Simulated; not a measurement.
**BH₄+ (quintet): one geometry, many settings**

What do other methods and options give for BH₄+ (quintet) at this geometry, and how long do they take?

Computed with an electronic-structure code, Gaussian basis. Level: the settings change from run to run.

13 further runs of the same task are left out: 5 that didn't finish, 8 set aside as unsound or not needed.

## (1) The geometry

The geometry is a PBE0/def2-TZVP stationary point (not a proven minimum) of the parent state, kept for this charge and spin.

5 atoms, charge 1, spin multiplicity 5.

Atoms are counted from 1 here; the program's logs count them from 0.

Bond lengths: B1–H2 1.256 Å, B1–H3 1.256 Å, B1–H4 1.256 Å, B1–H5 1.256 Å. Angles: H2–B1–H3 65.3°, H2–B1–H4 135.2°, H2–B1–H5 135.2°, H3–B1–H4 135.2°, H3–B1–H5 135.2°, H4–B1–H5 65.3°.

## (2) FCI/6-31G

File in.yaml:

```yaml
crystal:
  periodic: [false, false, false]
  atoms:
    - {symbol: B, position_ang: [0.000000, 0.000000, 0.000000]}
    - {symbol: H, position_ang: [0.472475, 0.486295, 1.057304]}
    - {symbol: H, position_ang: [-0.485791, -0.470884, 1.058245]}
    - {symbol: H, position_ang: [-0.471913, 0.471402, -1.064277]}
    - {symbol: H, position_ang: [0.485229, -0.486813, -1.051272]}
basis:
  gaussian: {orbitals: 6-31G}
total_charge: 1
magnetization: {spin_polarized: false, initial_magnetization: 4}
correlation: {method: fci, electrons: outside_noble_gas}
output: {forces: true}
```

Launch:

```
> dft run in.yaml --threads 1 --pin off --events-out ev --progress --plain --max-ram 2393MiB
```

The log of the run, shortened:

```text
Functional definition: HF
  name "HF"
  cite "Fock, Z. Phys. 61, 126 (1930) doi:10.1007/BF01340294"
  parent pbe
[...]
394 factors; integrals over basis functions are off by at most 6.8e-8 eV
[...]
a density is far from that of the atoms, so the factors are made again for it
410 factors; integrals over basis functions are off by at most 1.9e-8 eV
[...]
mean field -707.68907840 eV, -26.0070939422 hartree, gradient 4.6e-6 eV, S^2 6.000000; 16 other end points of the search recorded, 0 dependent functions left out
[...]
determinant -707.63233568 eV, -26.0050086858 hartree, with singles and doubles -709.20581815 eV, -26.0628331001 hartree
determinant -707.48908208 eV, -25.9997442132 hartree, with singles and doubles -709.54364559 eV, -26.0752480296 hartree
determinant -707.22618564 eV, -25.9900829472 hartree, with singles and doubles -709.65922844 eV, -26.0794956210 hartree
determinant -707.63233568 eV, -26.0050086858 hartree, with singles and doubles -709.20945385 eV, -26.0629667096 hartree
determinant -707.48908208 eV, -25.9997442132 hartree, with singles and doubles -709.57313523 eV, -26.0763317539 hartree
determinant -707.22618564 eV, -25.9900829472 hartree, with singles and doubles -709.66039923 eV, -26.0795386467 hartree
[...]
1 core orbitals not correlated: weight in the atoms' cores, before any rotation towards them, 1.000 or more for the frozen orbitals, at most 0.000 for the correlated occupied ones
reference -707.63233568 eV, -26.0050086858 hartree; 5, 1 occupied and 11, 15 virtual orbitals, 410 factors
state -709.74985748 eV, -26.0828261767 hartree
1 core orbitals not correlated: weight in the atoms' cores, before any rotation towards them, 1.000 or more for the frozen orbitals, at most 0.000 for the correlated occupied ones
state -709.75244032 eV, -26.0829210942 hartree
[...]
Total energy: -709.75244032 eV, -26.0829210942 hartree
Atom 0 at     0.000000     0.000000     0.000000 Å, force    -0.000000     0.000000     0.000006 eV/Å
Atom 1 at     0.472475     0.486295     1.057304 Å, force     2.336642     2.392791     4.330049 eV/Å
Atom 2 at    -0.485791    -0.470884     1.058245 Å, force    -2.391181    -2.329672     4.334692 eV/Å
Atom 3 at    -0.471913     0.471402    -1.064277 Å, force    -2.333871     2.332229    -4.364455 eV/Å
Atom 4 at     0.485229    -0.486813    -1.051272 Å, force     2.388410    -2.395348    -4.300292 eV/Å
Dipole moment:    -0.000000     0.000000     0.000000 e Å
```

Run time: 13 s. Hardware: 1 thread of Intel Xeon at 2.50GHz, shared host.

From the report: 17,952 determinants, symmetry A2.

## (3) NEVPT2(4,10)/def2-mTZVP

in.yaml, as its differences from that of step 2:

```diff
@@ -9,6 +9,5 @@
 basis:
-  gaussian: {orbitals: 6-31G}
+  gaussian: {orbitals: def2-mTZVP}
 total_charge: 1
 magnetization: {spin_polarized: false, initial_magnetization: 4}
-correlation: {method: fci, electrons: outside_noble_gas}
-output: {forces: true}
+correlation: {method: sc_nevpt2, electrons: all, active_space: {window: {electrons: 4, orbitals: 10}}}
```

Same command.

The log of the run, shortened:

```text
Functional definition: HF
  name "HF"
  cite "Fock, Z. Phys. 61, 126 (1930) doi:10.1007/BF01340294"
  parent pbe
[...]
321 factors; integrals over basis functions are off by at most 8.9e-4 eV
[...]
mean field -708.49111312 eV, -26.0365681745 hartree, gradient 2.3e-6 eV, S^2 6.000000; 12 other end points of the search recorded, 0 dependent functions left out
reference -708.43521704 eV, -26.0345140317 hartree; 6, 2 occupied and 25, 29 virtual orbitals, 321 factors
state -708.79184412 eV, -26.0476198349 hartree
state -708.79184412 eV, -26.0476198349 hartree; corrected -710.51950448 eV, -26.1111101824 hartree
Total energy: -710.51950448 eV, -26.1111101824 hartree
```

Run time: 15 s. Hardware: 1 thread of Intel Xeon at 2.50GHz, shared host.

From the report: 112 determinants; active occupations 1.00, 1.00, 1.00, 0.99, 0.00, 0.00, 0.00, 0.00, 0.00, 0.00.

## (4) NEVPT2(6,7)/def2-mTZVP

in.yaml, as its differences from that of step 3:

```diff
@@ -12,2 +12,2 @@
 magnetization: {spin_polarized: false, initial_magnetization: 4}
-correlation: {method: sc_nevpt2, electrons: all, active_space: {window: {electrons: 4, orbitals: 10}}}
+correlation: {method: sc_nevpt2, electrons: valence, active_space: {window: {electrons: 6, orbitals: 7}, states: [{multiplicity: 5, weights: [1, 0.5, 1]}]}}
```

The command is unchanged.

The log of the run, shortened:

```text
Functional definition: HF
  name "HF"
  cite "Fock, Z. Phys. 61, 126 (1930) doi:10.1007/BF01340294"
  parent pbe
[...]
561 factors; integrals over basis functions are off by at most 1.5e-7 eV
[...]
a density is far from that of the atoms, so the factors are made again for it
607 factors; integrals over basis functions are off by at most 6.6e-8 eV
[...]
mean field -708.49115878 eV, -26.0365698526 hartree, gradient 5.7e-6 eV, S^2 6.000000; 17 other end points of the search recorded, 0 dependent functions left out
reference -708.43526660 eV, -26.0345158528 hartree; 6, 2 occupied and 25, 29 virtual orbitals, 607 factors
state -709.36314334 eV, -26.0686146940 hartree
state -709.15117438 eV, -26.0608249787 hartree
state -709.15117376 eV, -26.0608249556 hartree
state -709.36314334 eV, -26.0686146940 hartree; corrected -710.54522347 eV, -26.1120553377 hartree
state -709.15117438 eV, -26.0608249787 hartree; corrected -710.34964940 eV, -26.1048681232 hartree
state -709.15117376 eV, -26.0608249556 hartree; corrected -710.34964877 eV, -26.1048681002 hartree
an earlier search ended where averaged states of different weights were degenerate, so these states were given the mean of their weights and the orbitals were optimised with it
Total energy: -710.42787884 eV, -26.1077430021 hartree
```

Wall time 11 s (1 thread of Intel Xeon at 2.50GHz, shared host).

From the report: 36 determinants; active occupations (of the averaged states) 1.89, 1.04, 1.01, 1.01, 0.41, 0.32, 0.32.

## (5) MRCISD+Q(6,8)/6-31G

in.yaml, as its differences from that of step 4:

```diff
@@ -9,5 +9,5 @@
 basis:
-  gaussian: {orbitals: def2-mTZVP}
+  gaussian: {orbitals: 6-31G, point_charges: [{charge: -0.50, position_ang: [4.224, 0.359, 0.125]}]}
 total_charge: 1
 magnetization: {spin_polarized: false, initial_magnetization: 4}
-correlation: {method: sc_nevpt2, electrons: valence, active_space: {window: {electrons: 6, orbitals: 7}, states: [{multiplicity: 5, weights: [1, 0.5, 1]}]}}
+correlation: {method: fic_mrcisd_q, electrons: valence, active_space: {window: {electrons: 6, orbitals: 8}}}
```

Same command.

The log of the run, shortened:

```text
Functional definition: HF
  name "HF"
  cite "Fock, Z. Phys. 61, 126 (1930) doi:10.1007/BF01340294"
  parent pbe
[...]
254 factors; integrals over basis functions are off by at most 4.7e-4 eV
[...]
mean field -709.46425182 eV, -26.0723303622 hartree, gradient 2.6e-6 eV, S^2 6.000000; 7 other end points of the search recorded, 0 dependent functions left out
reference -709.46425182 eV, -26.0723303622 hartree; 6, 2 occupied and 11, 15 virtual orbitals, 254 factors
state -710.85515382 eV, -26.1234450678 hartree
contracted CI cycle   1: correlation 0.00000000 eV, 0.0000000000 hartree, residual 5.49e0 eV
contracted CI cycle   2: correlation -0.58035332 eV, -0.0213275910 hartree, residual 9.76e-1 eV
contracted CI cycle   3: correlation -0.59752558 eV, -0.0219586602 hartree, residual 1.73e-1 eV
contracted CI cycle   4: correlation -0.59807207 eV, -0.0219787431 hartree, residual 3.56e-2 eV
contracted CI cycle   5: correlation -0.59809390 eV, -0.0219795452 hartree, residual 7.69e-3 eV
contracted CI cycle   6: correlation -0.59809496 eV, -0.0219795844 hartree, residual 1.73e-3 eV
contracted CI cycle   7: correlation -0.59809502 eV, -0.0219795865 hartree, residual 4.04e-4 eV
state -710.85515382 eV, -26.1234450678 hartree; corrected -711.46120534 eV, -26.1457170505 hartree
Total energy: -711.46120534 eV, -26.1457170505 hartree
```

Wall time 6 s (1 thread of Intel Xeon at 2.50GHz, shared host); peak memory 0.26 GiB.

From the report: 448 determinants; active occupations 1.89, 1.05, 1.00, 1.00, 0.94, 0.05, 0.04, 0.03.

## (6) BCCD on UHF/6-31++G**

File in.yaml:

```yaml
crystal:
  periodic: [false, false, false]
  atoms:
    - {symbol: B, position_ang: [0.000000, 0.000000, 0.000000]}
    - {symbol: H, position_ang: [0.472475, 0.486295, 1.057304]}
    - {symbol: H, position_ang: [-0.485791, -0.470884, 1.058245]}
    - {symbol: H, position_ang: [-0.471913, 0.471402, -1.064277]}
    - {symbol: H, position_ang: [0.485229, -0.486813, -1.051272]}
basis:
  gaussian: {orbitals: "6-31++G**"}
total_charge: 1
magnetization: {spin_polarized: true, initial_magnetization: 4}
correlation: {method: bccd, electrons: all}
scf: {omitted_lower_state_checks: [cluster_reference]}
```

Same command.

The log of the run, shortened:

```text
Functional definition: HF
  name "HF"
  cite "Fock, Z. Phys. 61, 126 (1930) doi:10.1007/BF01340294"
  parent pbe
[...]
395 factors; integrals over basis functions are off by at most 7.5e-4 eV
[...]
a density is far from that of the atoms, so the factors are made again for it
408 factors; integrals over basis functions are off by at most 7.4e-4 eV
[...]
mean field -708.73464180 eV, -26.0455176886 hartree, gradient 2.0e-6 eV, S^2 6.003742; 18 other end points of the search recorded, 0 dependent functions left out
reference -708.73464180 eV, -26.0455176886 hartree; 6, 2 occupied and 37, 41 virtual orbitals, 408 factors
second order -2.01194903 eV of doubles, -0.00000000 eV of singles
cycle   1  -2.37920528 eV  change   -3.7e-1 eV  update   6.1e-2
[...]
cycle  36  -2.87021671 eV  change   -9.6e-8 eV  update   4.3e-6
Total energy: -711.60485851 eV, -26.1509962071 hartree
Checks for a lower state left out: cluster_reference
```

Wall time 17 s (1 thread of Intel Xeon at 2.50GHz, shared host).

From the report: ⟨S²⟩ of the determinant 6.004 (pure quintet: 6.00); correlation -2.8702 eV; largest double amplitude 0.11.

## (7) CCSDT on ROHF/def2-mTZVP

in.yaml, as its differences from that of step 6:

```diff
@@ -9,6 +9,7 @@
 basis:
-  gaussian: {orbitals: "6-31++G**"}
+  gaussian: {orbitals: def2-mTZVP}
 total_charge: 1
-magnetization: {spin_polarized: true, initial_magnetization: 4}
-correlation: {method: bccd, electrons: all}
-scf: {omitted_lower_state_checks: [cluster_reference]}
+magnetization: {spin_polarized: false, initial_magnetization: 4}
+correlation: {method: ccsdt, electrons: outside_noble_gas}
+scf: {lower_state_search: off}
+output: {forces: true}
```

Same command.

The log of the run, shortened:

```text
Functional definition: HF
  name "HF"
  cite "Fock, Z. Phys. 61, 126 (1930) doi:10.1007/BF01340294"
  parent pbe
[...]
561 factors; integrals over basis functions are off by at most 1.5e-7 eV
[...]
a density is far from that of the atoms, so the factors are made again for it
607 factors; integrals over basis functions are off by at most 6.6e-8 eV
[...]
mean field -708.49115878 eV, -26.0365698526 hartree, gradient 5.7e-6 eV, S^2 6.000000; 3 other end points of the search recorded, 0 dependent functions left out
1 core orbitals not correlated: weight in the atoms' cores, before any rotation towards them, 1.000 or more for the frozen orbitals, at most 0.000 for the correlated occupied ones
reference -708.49115878 eV, -26.0365698526 hartree; 5, 1 occupied and 25, 29 virtual orbitals, 607 factors
second order -1.54182943 eV of doubles, -0.02470061 eV of singles
cycle   1  -1.88796180 eV  change   -3.2e-1 eV  update   6.3e-2
[...]
cycle  34  -2.20675334 eV  change    1.8e-7 eV  update   1.0e-7
[...]
WARN: the results are in doubt because the forces break the atoms' symmetry
Total energy: -710.69791212 eV, -26.1176665422 hartree
Atom 0 at     0.000000     0.000000     0.000000 Å, force     0.054382    -0.061292    -8.518491 eV/Å
Atom 1 at     0.472475     0.486295     1.057304 Å, force     4.717079     4.769364     4.241835 eV/Å
Atom 2 at    -0.485791    -0.470884     1.058245 Å, force    -4.745660    -4.684119     4.142615 eV/Å
Atom 3 at    -0.471913     0.471402    -1.064277 Å, force    -1.716714     1.693747     0.043871 eV/Å
Atom 4 at     0.485229    -0.486813    -1.051272 Å, force     1.690912    -1.717701     0.090171 eV/Å
Dipole moment:    -0.002084    -0.004307    -0.163936 e Å
In doubt: the forces break the atoms' symmetry
Checks for a lower state left out: starts, cluster_reference, orbital_swaps, neighbouring_geometries, increment
```

Wall time 50 s (1 thread of Intel Xeon at 2.50GHz, shared host).

From the report: correlation -2.2068 eV; T1 0.204; largest double amplitude 0.18. Mind the lines of doubt at the end of the log.

## (8) The runs in one table

 † marks a result that the program doubts.

| level | correlated | functions | energy (eV) | time |
| --- | --- | --- | --- | --- |
| FCI/6-31G | outside noble gas | 17 | -709.7524 | 13 s |
| NEVPT2(4,10)/def2-mTZVP | all | 31 | -710.5195 | 15 s |
| NEVPT2(6,7)/def2-mTZVP (mean of several states) | valence | 31 | -710.4279 | 11 s |
| MRCISD+Q(6,8)/6-31G (beside a point charge) | valence | 17 | -711.4612 | 6 s |
| BCCD on UHF/6-31++G** | all | 43 | -711.6049 | 17 s |
| CCSDT on ROHF/def2-mTZVP † | outside noble gas | 31 | -710.6979 | 50 s |

## (9) What came out

| quantity | value |
| --- | --- |
| runs | 6 |
| quickest | MRCISD+Q(6,8)/6-31G (beside a point charge), 6 s |
| slowest | CCSDT on ROHF/def2-mTZVP †, 50 s |

What this shows: Total energies in different bases, with other cores or another treatment of relativity can't be set against each other. CCSDT on ROHF/def2-mTZVP † took 8 times as long as MRCISD+Q(6,8)/6-31G (beside a point charge); the jobs differ in more than the method.
